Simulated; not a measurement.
**BNH (quartet): correlated methods under varied settings at distance B1–H3 = 3.232 Å**

Aim: run BNH (quartet) at one geometry under a spread of methods and options, and see what each costs and gives.

The runs use an electronic-structure code, Gaussian basis; the settings change from run to run.

19 further runs of the same task are left out: 2 for a known fault of the program, 1 for a mislabelled method, 14 that didn't finish, 2 set aside as unsound or not needed.

## 1. What is computed

The geometry derives from a PBE0/def2-TZVP stationary point (not a proven minimum). One bond is set to the value named and the two fragments are kept rigid.

3 atoms, charge 0, spin multiplicity 4.

Atoms are counted from 1 here; the program's logs count them from 0.

Bond lengths: B1–N2 1.503 Å.

## 2. HF/def2-SVP

Contents of in.yaml:

```yaml
crystal:
  periodic: [false, false, false]
  atoms:
    - {symbol: B, position_ang: [0.000000, -0.247993, 0.724865]}
    - {symbol: N, position_ang: [0.000000, 0.024660, -0.753124]}
    - {symbol: H, position_ang: [0.000000, 2.317259, 2.690902]}
basis:
  gaussian: {orbitals: def2-SVP}
magnetization: {spin_polarized: true, initial_magnetization: 3}
hamiltonian: {xc: hf}
output: {orbitals: {seedname: orbitals}}
```

Command:

```bash
dft run in.yaml --threads 1 --pin off --events-out ev --progress --plain --max-ram 2393MiB
```

The program printed:

```text
Functional definition: HF
  name "HF"
  cite "Fock, Z. Phys. 61, 126 (1930) doi:10.1007/BF01340294"
  parent pbe
  exchange = exact_x
  correlation = 0
340 factors; integrals over basis functions are off by at most 1.1e-3 eV
mean field evaluation 1: about -2158.2029 eV, gradient 1.4e1 eV
mean field evaluation 2: about -2158.2045 eV, gradient 1.4e1 eV
mean field evaluation 4: about -2159.9123 eV, gradient 2.8e0 eV
mean field evaluation 8: about -2160.1332 eV, gradient 6.6e-1 eV
mean field evaluation 16: about -2160.7875 eV, gradient 3.0e-3 eV
mean field evaluation 32: about -2160.7769 eV, gradient 7.8e-2 eV
mean field evaluation 64: about -2159.4389 eV, gradient 6.4e0 eV
mean field evaluation 96: about -2160.1687 eV, gradient 6.0e-1 eV
mean field evaluation 128: about -2160.7347 eV, gradient 3.1e-2 eV
mean field evaluation 160: about -2160.5540 eV, gradient 9.9e-1 eV
mean field evaluation 192: about -2160.1446 eV, gradient 6.0e-1 eV
mean field evaluation 224: about -2160.5720 eV, gradient 1.8e0 eV
mean field -2160.78754765 eV, -79.4074777418 hartree, gradient 4.5e-6 eV, S^2 4.104567; 6 other end points of the search recorded, 0 dependent functions left out
reference -2160.78754765 eV, -79.4074777418 hartree; 8, 5 occupied and 25, 28 virtual orbitals, 340 factors
Total energy: -2160.78754765 eV, -79.4074777418 hartree
```

Run time: 0.6 s. Hardware: 1 thread of Arm Neoverse V1, shared host.

From the report: ⟨S²⟩ of the determinant 4.105 (pure quartet: 3.75).

## 3. NEVPT2(3,7)/cc-pVDZ

Contents of in.yaml:

```yaml
crystal:
  periodic: [false, false, false]
  atoms:
    - {symbol: B, position_ang: [0.000000, -0.247993, 0.724865]}
    - {symbol: N, position_ang: [0.000000, 0.024660, -0.753124]}
    - {symbol: H, position_ang: [0.000000, 2.317259, 2.690902]}
basis:
  gaussian: {orbitals: cc-pVDZ}
magnetization: {spin_polarized: false, initial_magnetization: 3}
correlation: {method: sc_nevpt2, electrons: all, active_space: {window: {electrons: 3, orbitals: 7}, states: [{multiplicity: 4, weights: [1, 0.5, 0.5, 0.5]}]}}
```

Same command.

The program printed:

```text
Functional definition: HF
  name "HF"
  cite "Fock, Z. Phys. 61, 126 (1930) doi:10.1007/BF01340294"
  parent pbe
  exchange = exact_x
  correlation = 0
573 factors; integrals over basis functions are off by at most 1.6e-7 eV
mean field evaluation 1: about -2160.4152 eV, gradient 1.6e1 eV
mean field evaluation 2: about -2160.4171 eV, gradient 1.6e1 eV
mean field evaluation 4: about -2161.7800 eV, gradient 3.4e0 eV
mean field evaluation 8: about -2162.0244 eV, gradient 6.2e-1 eV
mean field evaluation 16: about -2162.0387 eV, gradient 2.1e-6 eV
mean field evaluation 32: about -2162.0391 eV, gradient 4.5e-2 eV
mean field evaluation 64: about -2159.3486 eV, gradient 1.9e1 eV
mean field evaluation 96: about -2159.9790 eV, gradient 3.1e0 eV
mean field evaluation 128: about -2162.0395 eV, gradient 4.2e-2 eV
mean field evaluation 160: about -2162.5503 eV, gradient 3.8e-1 eV
mean field evaluation 192: about -2161.9153 eV, gradient 1.6e0 eV
mean field -2162.55491849 eV, -79.4724274223 hartree, gradient 1.9e-6 eV, S^2 3.750000; 12 other end points of the search recorded, 0 dependent functions left out
reference -2162.55491849 eV, -79.4724274223 hartree; 8, 5 occupied and 25, 28 virtual orbitals, 573 factors
state -2162.03736466 eV, -79.4534076696 hartree
state -2156.65733161 eV, -79.2556951020 hartree
state -2156.44434872 eV, -79.2478681249 hartree
state -2156.15431191 eV, -79.2372094686 hartree
state -2162.03736466 eV, -79.4534076696 hartree; corrected -2167.82273491 eV, -79.6660161048 hartree
state -2156.65733161 eV, -79.2556951020 hartree; corrected -2162.50818697 eV, -79.4707100705 hartree
state -2156.44434872 eV, -79.2478681249 hartree; corrected -2161.61809477 eV, -79.4379997854 hartree
state -2156.15431191 eV, -79.2372094686 hartree; corrected -2161.98626950 eV, -79.4515299571 hartree
state -2162.06134387 eV, -79.4542888894 hartree
state -2156.83200837 eV, -79.2621143544 hartree
state -2156.14374861 eV, -79.2368212747 hartree
state -2156.10648321 eV, -79.2354517964 hartree
state -2162.06134387 eV, -79.4542888894 hartree; corrected -2167.84577230 eV, -79.6668627134 hartree
state -2156.83200837 eV, -79.2621143544 hartree; corrected -2161.76493499 eV, -79.4433960641 hartree
state -2156.14374861 eV, -79.2368212747 hartree; corrected -2162.59988555 eV, -79.4740799313 hartree
state -2156.10648321 eV, -79.2354517964 hartree; corrected -2162.18037083 eV, -79.4586630494 hartree
state -2162.06134387 eV, -79.4542888894 hartree; corrected -2167.84577230 eV, -79.6668627134 hartree
state -2156.83200837 eV, -79.2621143544 hartree; corrected -2161.76493499 eV, -79.4433960641 hartree
state -2156.14374861 eV, -79.2368212747 hartree; corrected -2162.59988555 eV, -79.4740799313 hartree
state -2156.10648321 eV, -79.2354517964 hartree; corrected -2162.18037083 eV, -79.4586630494 hartree
the orbitals are reached from a further start. From the first start the search ends at -2158.66614431 eV, -79.3295176069 hartree
WARN: the results are in doubt because another end's mean lies 0.025 eV lower, and its corrected mean 0.096 eV higher
Total energy: -2164.44734720 eV, -79.5419728943 hartree
In doubt: another end's mean lies 0.025 eV lower, and its corrected mean 0.096 eV higher
```

Wall time 3.3 s (1 thread of Arm Neoverse V1, shared host).

From the report: 19 determinants; active occupations (of the averaged states) 1.00, 0.79, 0.60, 0.40, 0.20, 0.01, 0.00. The program marks this result as in doubt; its last lines say why.

## 4. CASSCF(3,4)/cc-pVDZ

in.yaml, as its differences from that of step 3:

```diff
@@ -9,2 +9,4 @@
 magnetization: {spin_polarized: false, initial_magnetization: 3}
-correlation: {method: sc_nevpt2, electrons: all, active_space: {window: {electrons: 3, orbitals: 7}, states: [{multiplicity: 4, weights: [1, 0.5, 0.5, 0.5]}]}}
+hamiltonian: {pseudopotentials: {relativity: scalar}}
+correlation: {active_space: {window: {electrons: 3, orbitals: 4}}}
+accuracy: high
```

The command is unchanged.

The program printed:

```text
Functional definition: HF
  name "HF"
  cite "Fock, Z. Phys. 61, 126 (1930) doi:10.1007/BF01340294"
  parent pbe
  exchange = exact_x
  correlation = 0
634 factors; integrals over basis functions are off by at most 3.3e-9 eV
mean field evaluation 1: about -2161.3426 eV, gradient 1.6e1 eV
mean field evaluation 2: about -2161.3446 eV, gradient 1.6e1 eV
mean field evaluation 4: about -2162.7063 eV, gradient 3.4e0 eV
mean field evaluation 8: about -2162.9484 eV, gradient 6.2e-1 eV
mean field evaluation 16: about -2162.9631 eV, gradient 1.8e-8 eV
mean field evaluation 32: about -2162.9635 eV, gradient 4.5e-2 eV
mean field evaluation 64: about -2156.1003 eV, gradient 2.1e-8 eV
mean field evaluation 96: about -2163.4843 eV, gradient 2.1e-6 eV
mean field evaluation 128: about -2162.9631 eV, gradient 4.4e-5 eV
mean field evaluation 160: about -2162.9637 eV, gradient 1.2e-2 eV
mean field evaluation 192: about -2162.9591 eV, gradient 3.5e-1 eV
mean field evaluation 224: about -2162.9631 eV, gradient 3.0e-6 eV
mean field -2163.48428647 eV, -79.5065810654 hartree, gradient 4.7e-8 eV, S^2 3.750000; 12 other end points of the search recorded, 0 dependent functions left out
reference -2163.48428647 eV, -79.5065810654 hartree; 8, 5 occupied and 25, 28 virtual orbitals, 634 factors
state -2163.48428647 eV, -79.5065810654 hartree
Total energy: -2163.48428647 eV, -79.5065810654 hartree
Relativity: scalar
```

Run time: 3.2 s. Hardware: 1 thread of Arm Neoverse V1, shared host.

From the report: 4 determinants; active occupations 1.00, 1.00, 1.00, 0.00. With so small a space the active step adds no correlation: the energy is the mean field's.

## 5. MP2 on ROHF/cc-pVDZ

in.yaml, as its differences from that of step 4:

```diff
@@ -9,4 +9,4 @@
 magnetization: {spin_polarized: false, initial_magnetization: 3}
-hamiltonian: {pseudopotentials: {relativity: scalar}}
-correlation: {active_space: {window: {electrons: 3, orbitals: 4}}}
+hamiltonian: {pseudopotentials: {relativity: none}}
+correlation: {method: mp2, electrons: all}
 accuracy: high
```

Same command.

The program printed:

```text
Functional definition: HF
  name "HF"
  cite "Fock, Z. Phys. 61, 126 (1930) doi:10.1007/BF01340294"
  parent pbe
  exchange = exact_x
  correlation = 0
634 factors; integrals over basis functions are off by at most 3.3e-9 eV
mean field evaluation 1: about -2160.4152 eV, gradient 1.6e1 eV
mean field evaluation 2: about -2160.4171 eV, gradient 1.6e1 eV
mean field evaluation 4: about -2161.7800 eV, gradient 3.4e0 eV
mean field evaluation 8: about -2162.0244 eV, gradient 6.2e-1 eV
mean field evaluation 16: about -2162.0387 eV, gradient 1.7e-8 eV
mean field evaluation 32: about -2162.0391 eV, gradient 4.5e-2 eV
mean field evaluation 64: about -2155.1749 eV, gradient 2.0e-8 eV
mean field evaluation 96: about -2162.5549 eV, gradient 2.2e-6 eV
mean field evaluation 128: about -2162.0387 eV, gradient 4.4e-5 eV
mean field evaluation 160: about -2162.0393 eV, gradient 1.2e-2 eV
mean field evaluation 192: about -2162.0346 eV, gradient 3.5e-1 eV
mean field evaluation 224: about -2162.0387 eV, gradient 3.0e-6 eV
mean field -2162.55491853 eV, -79.4724274237 hartree, gradient 4.7e-8 eV, S^2 3.750000; 12 other end points of the search recorded, 0 dependent functions left out
mean field evaluation 256: about -2162.8625 eV, gradient 7.8e-1 eV
mean field evaluation 288: about -2162.8706 eV, gradient 1.0e-1 eV
mean field evaluation 320: about -2162.3479 eV, gradient 8.9e-1 eV
mean field evaluation 352: about -2162.8407 eV, gradient 1.2e-1 eV
mean field evaluation 384: about -2162.8494 eV, gradient 1.2e0 eV
reference -2162.55491853 eV, -79.4724274237 hartree; 8, 5 occupied and 25, 28 virtual orbitals, 634 factors
second order -4.14215863 eV of doubles, -0.09222791 eV of singles
Total energy: -2166.78930508 eV, -79.6280382590 hartree
```

Run time: 1.6 s. Hardware: 1 thread of Arm Neoverse V1, shared host.

## 6. NEVPT2(3,5)/STO-3G

in.yaml, as its differences from that of step 5:

```diff
@@ -7,6 +7,7 @@
 basis:
-  gaussian: {orbitals: cc-pVDZ}
+  gaussian: {orbitals: STO-3G}
 magnetization: {spin_polarized: false, initial_magnetization: 3}
 hamiltonian: {pseudopotentials: {relativity: none}}
-correlation: {method: mp2, electrons: all}
+correlation: {method: sc_nevpt2, electrons: outside_noble_gas, active_space: {window: {electrons: 3, orbitals: 5}}}
 accuracy: high
+output: {forces: true}
```

The command is unchanged.

The program printed:

```text
Functional definition: HF
  name "HF"
  cite "Fock, Z. Phys. 61, 126 (1930) doi:10.1007/BF01340294"
  parent pbe
  exchange = exact_x
  correlation = 0
167 factors; integrals over basis functions are off by at most 1.4e-8 eV
mean field evaluation 1: about -2130.5179 eV, gradient 1.6e1 eV
mean field evaluation 2: about -2130.5356 eV, gradient 1.6e1 eV
mean field evaluation 4: about -2132.1303 eV, gradient 1.7e0 eV
mean field evaluation 8: about -2132.3202 eV, gradient 6.5e-1 eV
mean field evaluation 16: about -2132.3487 eV, gradient 1.7e-9 eV
mean field evaluation 32: about -2132.3487 eV, gradient 1.1e-2 eV
mean field evaluation 64: about -2124.0540 eV, gradient 7.9e0 eV
mean field evaluation 96: about -2124.6989 eV, gradient 6.0e-2 eV
mean field evaluation 128: about -2132.3488 eV, gradient 3.4e-7 eV
mean field evaluation 160: about -2132.3488 eV, gradient 2.0e-4 eV
mean field evaluation 192: about -2132.3486 eV, gradient 5.6e-2 eV
mean field evaluation 224: about -2132.3440 eV, gradient 3.3e-1 eV
mean field -2133.02266207 eV, -78.3871370164 hartree, gradient 1.9e-8 eV, S^2 3.750000; 13 other end points of the search recorded, 0 dependent functions left out
reference -2133.02266207 eV, -78.3871370164 hartree; 8, 5 occupied and 3, 6 virtual orbitals, 167 factors
state -2133.06116822 eV, -78.3885520911 hartree
state -2133.06116822 eV, -78.3885520911 hartree; corrected -2134.08595538 eV, -78.4262123248 hartree
state -2132.46452262 eV, -78.3666257699 hartree
state -2132.46452262 eV, -78.3666257699 hartree; corrected -2135.39488337 eV, -78.4743145414 hartree
state -2132.46452262 eV, -78.3666257699 hartree; corrected -2135.39488337 eV, -78.4743145414 hartree
the orbitals are reached from a further start. From the first start the search ends at -2133.06116822 eV, -78.3885520911 hartree
the calculation of the forces begins
WARN: the results are in doubt because another end's mean lies 0.597 eV lower, and its corrected mean 1.309 eV higher
Total energy: -2135.39488337 eV, -78.4743145414 hartree
Atom 0 at     0.000000    -0.247993     0.724865 Å, force    -0.000000     1.389851    -7.776458 eV/Å
Atom 1 at     0.000000     0.024660    -0.753124 Å, force     0.000000    -1.424586     7.753105 eV/Å
Atom 2 at     0.000000     2.317259     2.690902 Å, force     0.000000     0.034735     0.023353 eV/Å
Dipole moment:    -0.000000    -0.039408     0.279459 e Å
In doubt: another end's mean lies 0.597 eV lower, and its corrected mean 1.309 eV higher
```

Run time: 0.39 s. Hardware: 1 thread of Arm Neoverse V1, shared host.

From the report: 6 determinants; active occupations 1.00, 0.99, 0.99, 0.01, 0.01. Mind the lines of doubt at the end of the log.

[end of part 1 of 2]
